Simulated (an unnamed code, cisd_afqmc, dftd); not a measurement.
Species: BF₃, charge 0, singlet. BF3 (trifluoroborane, SMILES FB(F)F).
B3LYP-D3(BJ)/def2-TZVP minimum from the unnamed code:
```xyz
4

B      0.0000     0.0000     0.0000
F      0.0168     1.3152     0.0316
F      1.1308    -0.6724    -0.0050
F     -1.1476    -0.6428    -0.0266
```
Charge 0, spin multiplicity 1.

Wanted: enthalpy of formation at 298 K (by atomisation, with harmonic B3LYP-D3(BJ) thermal terms and the atoms' measured values of the G2/97 table; no spin-orbit terms), in kcal/mol. UHF or UKS for unpaired electrons; spin-orbit terms are left out. Correlated methods leave the cores frozen. Rows without X2C or -DK are non-relativistic. AFQMC is phaseless with a CISD trial state; ± is one standard error, without the phaseless bias. Outlying blocks are dropped, and bars are widened where a walk drifts. Over all cases where full CI ran beside it in this data, AFQMC minus full CI had a median of +0.1 mEh and passed +0.4 mEh in a tenth of the cases. CBS(X,Y): correlation extrapolated as X^-3, Hartree-Fock from the larger set (Q,5: extrapolated as (X+1)exp(-9√X)). A bracket is a step between two methods taken in the basis named. The functionals are non-relativistic, so their misses hold any scalar relativity. Double hybrids freeze cores in their MP2 part. 'core' is core correlation in cc-pwCVTZ, 'X2C' scalar relativity in cc-pVTZ-DK, both at CCSD(T). For partners of very few electrons the exact lower level stands in for a higher one.

Measured: -271.4 kcal/mol, -1135.5 kJ/mol (G2/97 table in ASE (Curtiss et al.)); atomic spin-orbit terms, which the calculations lack, would raise the computed values.

```
level                                                                                   program  enthalpy of formation at 298 K (kcal/mol)  error against that value
--------------------------------------------------------------------------  -------------------  -----------------------------------------  ------------------------
PBE/def2-TZVPD                                                                          unnamed                                     -281.3                      -9.9
r2SCANh-D4/def2-TZVPD                                                           unnamed + dftd4                                     -267.5                       3.9
wB97M-V/def2-TZVPD                                                                      unnamed                                     -269.8                       1.6
B2PLYP-D3(BJ)/def2-TZVPD                                                        unnamed + dftd3                                     -268.1                       3.3
CCSD/cc-pVTZ                                                                            unnamed                                     -252.6                      18.8
CCSD(T)/cc-pV5Z                                                                         unnamed                                     -268.4                       3.0
CCSD(T)/CBS(cc-pVTZ,cc-pVQZ) + core + X2C                                               unnamed                                     -271.8                      -0.4
CCSDT(Q)/cc-pVDZ                                                                        unnamed                                     -230.5                      40.9
CCSD(T)/CBS(cc-pVQZ,cc-pV5Z) + [AFQMC/CISD - CCSD(T)]/cc-pVTZ + core + X2C  unnamed + cisd_afqmc                               -271.5 ± 0.4                      -0.1
CCSD(T)/CBS(cc-pVQZ,cc-pV5Z) + [CCSDT(Q) - CCSD(T)]/cc-pVDZ + core + X2C                unnamed                                     -271.9                      -0.5
```
